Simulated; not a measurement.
**Formation enthalpy of some rock-salt solids**

Method: r²SCAN-D4 (plane waves, PAW; the unnamed code). In the runs for MgSe and MgS an interatomic distance lies near a switch of the D4 dispersion term, which can move the relaxed cell. References are measured values at room or unstated temperature, uncorrected unless marked, so that the deviations hold thermal and zero-point effects besides the level's error.

Values in eV/atom.

| solid | reference | r²SCAN-D4 | deviation (eV/atom) |
|---|---|---|---|
| rock-salt CsH | -0.281 | -0.316 | -0.035 |
| rock-salt MgSe | -1.52 | -1.493 | +0.027 |
| rock-salt SnTe (cubic form, which distorts at low temperature) | -0.315 | -0.322 | -0.007 |
| rock-salt MgS | -1.79 | -1.723 | +0.067 |
| rock-salt PbTe | -0.366 | -0.500 | -0.134 |
| rock-salt TiC | -0.956 | -1.021 | -0.065 |
| rock-salt PbSe | -0.518 | -0.677 | -0.159 |

Over these 7 solids the mean deviation is -0.044 eV/atom, the mean absolute deviation 0.071 eV/atom (median 0.065 eV/atom), and the worst case rock-salt PbSe at -0.159 eV/atom; the value is too low in 5 of 7 cases.

Spin–orbit coupling is left out, also for the solids with elements from indium on (rock-salt CsH, rock-salt SnTe, rock-salt PbTe, rock-salt PbSe); its size isn't shown.

Formation is from the elements' reference phases, gases as molecules.

Differences are worked out from the printed values.

The solid named is at each level's own relaxed cell; a reference phase can be a single point on another level's cell. Caveats: symmetry holds this phase in the static calculation, where it need not be a minimum (rock-salt SnTe). The unnamed code's density-functional and Hartree–Fock values are scalar-relativistic unless marked +SOC, with PAW data made under PBE.

Not in this set, of the rock-salt solids with a reference value in our tables and a result at some level: 32 for no value at r²SCAN-D4 (not run, a failed fit, an unstable or unbound cell, or a value held back for tests); 12 for a reference of another kind, counted apart. These can be a level's best or worst cases. At least 7 more with a reference value are held back for tests. Solids without a released value at any level aren't counted. Sums of energies from LAMMPS, tight-binding programs and other DFT programs aren't taken. Layered and molecular crystals are counted apart.

References as tabulated in Wang et al. (2021), doi:10.1038/s41598-021-94550-5; the CRC Handbook; Zhang et al. (2018), doi:10.1038/s41524-018-0065-z.
